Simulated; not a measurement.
System: chalcopyrite AgAlSe₂. Method: r²SCAN+rVV10 (plane waves, PAW).

Run with plane-wave cutoff 560 eV, 8×8×8 k mesh, Fermi–Dirac smearing 0.01 eV, no spin polarisation, scalar-relativistic PAW data made under PBE.

Response to compression and expansion:

Shape and atoms are relaxed at each volume.

```tsv
V (Å³/atom)	P (GPa)	direct gap at Γ (eV)	c (Å)	a (Å)
23.295	2.76	1.911	10.642	5.918
23.780	1.31	1.841	10.759	5.947
24.265	0.00	1.774	10.863	5.978
24.751	-1.18	1.712	10.950	6.014
25.236	-2.22	1.654	11.041	6.047
```

A straight line through the gaps at Γ against ln V gives a volume deformation potential dE_g(Γ)/d ln V of -3.2 eV: the gap at Γ widens under compression.

Measured, for comparison: band gap 2.55 eV (temperature not stated, no zero-point or thermal correction, direct or pseudo-direct at Γ; as tabulated in Ghosh et al. (2024), arXiv:2401.16805).

Note: the bulk modulus comes from volumes at which shape and atoms were relaxed.

Spin–orbit coupling is not included.
